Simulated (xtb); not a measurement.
xtb input (GFN-FF):

```bash
xtb mol.xyz --gfnff --opt tight --chrg 0 --uhf 1
```
mol.xyz:
```
13

C      0.00151063    -0.00003421     0.15677747
C     -0.00745373     1.47973661    -0.01482608
C      1.28493407    -0.73353222    -0.02776186
C     -1.27792029    -0.74619443    -0.00307020
H     -0.01913589     1.76636606    -1.08038075
H     -0.89153056     1.93489643     0.43835820
H      0.88065011     1.94365219     0.42128423
H      1.52338880    -0.87527278    -1.09582020
H      2.12764463    -0.19187872     0.40880281
H      1.24913342    -1.73108127     0.41693185
H     -1.53549656    -0.89038572    -1.06634955
H     -1.22370432    -1.74329874     0.44075626
H     -2.11737378    -0.21285195     0.44970118
```

Output:

```
-----------------------------------------------------------
     |                   =====================                   |
     |                           x T B                           |
     |                   =====================                   |
     |                         S. Grimme                         |
     |          Mulliken Center for Theoretical Chemistry        |
     |                    University of Bonn                     |
      -----------------------------------------------------------

   xtb is free software: you can redistribute it and/or modify it under
   the terms of the GNU Lesser General Public License as published by
   the Free Software Foundation, either version 3 of the License, or
   (at your option) any later version.

   xtb is distributed in the hope that it will be useful,
   but WITHOUT ANY WARRANTY; without even the implied warranty of
   MERCHANTABILITY or FITNESS FOR A PARTICULAR PURPOSE.  See the
   GNU Lesser General Public License for more details.

   Cite this work as:
   * C. Bannwarth, E. Caldeweyher, S. Ehlert, A. Hansen, P. Pracht,
     J. Seibert, S. Spicher, S. Grimme, WIREs Comput. Mol. Sci., 2020, 11,
     e01493. DOI: 10.1002/wcms.1493

   for GFN2-xTB:
   * C. Bannwarth, S. Ehlert and S. Grimme., J. Chem. Theory Comput., 2019,
     15, 1652-1671. DOI: 10.1021/acs.jctc.8b01176
   for GFN1-xTB:
   * S. Grimme, C. Bannwarth, P. Shushkov, J. Chem. Theory Comput., 2017,
     13, 1989-2009. DOI: 10.1021/acs.jctc.7b00118
   for GFN0-xTB:
   * P. Pracht, E. Caldeweyher, S. Ehlert, S. Grimme, ChemRxiv, 2019, preprint.
     DOI: 10.26434/chemrxiv.8326202.v1
   for GFN-FF:
   * S. Spicher and S. Grimme, Angew. Chem. Int. Ed., 2020, 59, 15665-15673.
     DOI: 10.1002/anie.202004239

   for ALPB and GBSA implicit solvation:
   * S. Ehlert, M. Stahn, S. Spicher, S. Grimme, J. Chem. Theory Comput.,
     2021, 17, 4250-4261. DOI: 10.1021/acs.jctc.1c00471

   for ddCOSMO and CPCM-X implicit solvation:
   * M. Stahn, S. Ehlert, S. Grimme, J. Phys. Chem. A,
     2023, XX, XXXX-XXXX. DOI: 10.1021/acs.jpca.3c04382

   for DFT-D4:
   * E. Caldeweyher, C. Bannwarth and S. Grimme, J. Chem. Phys., 2017,
     147, 034112. DOI: 10.1063/1.4993215
   * E. Caldeweyher, S. Ehlert, A. Hansen, H. Neugebauer, S. Spicher,
     C. Bannwarth and S. Grimme, J. Chem. Phys., 2019, 150, 154122.
     DOI: 10.1063/1.5090222
   * E. Caldeweyher, J.-M. Mewes, S. Ehlert and S. Grimme, Phys. Chem. Chem. Phys.
     2020, 22, 8499-8512. DOI: 10.1039/D0CP00502A

   for sTDA-xTB:
   * S. Grimme and C. Bannwarth, J. Chem. Phys., 2016, 145, 054103.
     DOI: 10.1063/1.4959605

   in the mass-spec context:
   * V. Asgeirsson, C. Bauer and S. Grimme, Chem. Sci., 2017, 8, 4879.
[...]
H           -0.88524251688563        1.88785999953349        0.47042877176326
H            0.87544617136424        1.89655897826865        0.45346550416269
H            1.59826040116767       -0.91793583685727       -1.08247815882091
H            2.08423832193264       -0.17354876781773        0.44136646449459
H            1.21142395885318       -1.70277011950332        0.44944279262520
H           -1.60967203111306       -0.93378517080876       -1.05157153163178
H           -1.18565704328833       -1.71461329925713        0.47253732518468
H           -2.07353136858556       -0.19409092649816        0.48142423633276

 Bond Distances (Angstroems)
 ---------------------------
C1-C2=1.4851         C1-C3=1.4851         C1-C4=1.4851         C2-C1=1.4851         C2-H5=1.0916         C2-H6=1.0916
C2-H7=1.0916         C3-C1=1.4851         C3-H8=1.0916         C3-H9=1.0916         C3-H10=1.0916        C4-C1=1.4851
C4-H11=1.0916        C4-H12=1.0916        C4-H13=1.0916        H5-C2=1.0916         H6-C2=1.0916         H7-C2=1.0916
H8-C3=1.0916         H9-C3=1.0916         H10-C3=1.0916        H11-C4=1.0916        H12-C4=1.0916        H13-C4=1.0916
 C  H  Rav=1.0916 sigma=0.0000  Rmin=1.0916  Rmax=1.0916     9
 C  C  Rav=1.4851 sigma=0.0000  Rmin=1.4851  Rmax=1.4851     3

 selected bond angles (degree)
 --------------------
C3-C1-C2=119.95                C4-C1-C2=119.95                C4-C1-C3=119.95                H5-C2-C1=110.90
H6-C2-C1=111.32                H6-C2-H5=107.81                H7-C2-C1=111.32                H7-C2-H5=107.81
H7-C2-H6=107.51                H8-C3-C1=110.90                H9-C3-C1=111.32                H9-C3-H8=107.81
H10-C3-C1=111.32               H10-C3-H8=107.81               H10-C3-H9=107.51               H11-C4-C1=110.90
H12-C4-C1=111.32               H12-C4-H11=107.81              H13-C4-C1=111.32               H13-C4-H11=107.81
H13-C4-H12=107.51

 selected dihedral angles (degree)
 ---------------------------------
H5-C2-C1-C3= 87.88            H5-C2-C1-C4=272.12            H6-C2-C1-C3=207.91            H6-C2-C1-C4= 32.15
H7-C2-C1-C3=327.85            H7-C2-C1-C4=152.09            H8-C3-C1-C2=272.12            H8-C3-C1-C4= 87.88
H9-C3-C1-C2= 32.15            H9-C3-C1-C4=207.91            H10-C3-C1-C2=152.09           H10-C3-C1-C4=327.85
H11-C4-C1-C2= 87.88           H11-C4-C1-C3=272.12           H12-C4-C1-C2=207.91           H12-C4-C1-C3= 32.15
H13-C4-C1-C2=327.85           H13-C4-C1-C3=152.09
           -------------------------------------------------
          |                Final Singlepoint                |
           -------------------------------------------------
         :::::::::::::::::::::::::::::::::::::::::::::::::::::
         ::                     SUMMARY                     ::
         :::::::::::::::::::::::::::::::::::::::::::::::::::::
         :: total energy              -1.845536867556 Eh    ::
         :: gradient norm              0.000083206638 Eh/a0 ::
         ::.................................................::
         :: bond energy               -1.934305530060 Eh    ::
         :: angle energy               0.000578795697 Eh    ::
         :: torsion energy             0.004520820498 Eh    ::
         :: repulsion energy           0.093334060130 Eh    ::
         :: electrostat energy        -0.004134752503 Eh    ::
         :: dispersion energy         -0.005332992054 Eh    ::
         :: HB energy                  0.000000000000 Eh    ::
         :: XB energy                  0.000000000000 Eh    ::
         :: bonded atm energy         -0.000197269264 Eh    ::
         :: external energy            0.000000000000 Eh    ::
         :: add. restraining           0.000000000000 Eh    ::
         :: total charge              -0.000000000000 e     ::
         :::::::::::::::::::::::::::::::::::::::::::::::::::::

           -------------------------------------------------
          |                Property Printout                |
           -------------------------------------------------

molecular dipole:
                 x           y           z       tot (Debye)
 q only:       -0.000       0.000      -0.008       0.020
           -------------------------------------------------
          |                Geometry Summary                 |
           -------------------------------------------------

      molecular mass/u    :       57.1144104
   center of mass at/Å    :       -0.0003245       0.0000074      -0.0336787
  moments of inertia/u·Å² :        0.6279398E+02   0.6279398E+02   0.1161485E+03
Note: The following floating-point exceptions are signalling: IEEE_UNDERFLOW_FLAG IEEE_DENORMAL
normal termination of xtb
rotational constants/cm⁻¹ :        0.2684594E+00   0.2684594E+00   0.1451386E+00

 * 12 selected distances

     #   Z          #   Z                                           value/Å
     1   6 C        2   6 C                                       1.4850766
     1   6 C        3   6 C                                       1.4850766 (max)
     1   6 C        4   6 C                                       1.4850766
     2   6 C        5   1 H                                       1.0916248
     2   6 C        6   1 H                                       1.0916092
     2   6 C        7   1 H                                       1.0916092 (min)
     3   6 C        8   1 H                                       1.0916248
     3   6 C        9   1 H                                       1.0916092
     3   6 C       10   1 H                                       1.0916092
     4   6 C       11   1 H                                       1.0916248
     4   6 C       12   1 H                                       1.0916092
     4   6 C       13   1 H                                       1.0916092

 * 2 distinct bonds (by element types)

   Z      Z             #   av. dist./Å        max./Å        min./Å
   1 H    6 C           9     1.0916144     1.0916248     1.0916092
   6 C    6 C           3     1.4850766     1.4850766     1.4850766

optimized geometry written to: xtbopt.xyz

           -------------------------------------------------
          | TOTAL ENERGY               -1.845536867556 Eh   |
          | GRADIENT NORM               0.000083206638 Eh/α |
           -------------------------------------------------
########################################################################
[WARNING] Runtime exception occurred
-1- gfnff_setup: Could not read topology file.
########################################################################

------------------------------------------------------------------------
------------------------------------------------------------------------
 total:
 SCF:
 ANC optimizer:
```
